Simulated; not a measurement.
Task: Mg$_{2}$Si (fluorite or antifluorite type, Fm-3m) is relaxed with plane-wave PAW PBE. What lattice parameters of the conventional cell result?

Result: a = 6.364 Å.

Task: Is it a metal or does it have a gap at this level?

Result: A gap of 0.22 eV, indirect.

Measured, for comparison: gap (eV) 0.77 [indirect, Γ–X; temperature not stated; as given in Byungki Ryu, Sungjin Park, Eun-Ae Choi et al., Journal of the Korean Physical Society (2019), arXiv:1905.06140] against 0.22. The calculation is for a static lattice.

Symmetry was held in the PBE relaxation.

Potentials: the earlier of the program's two PAW sets.
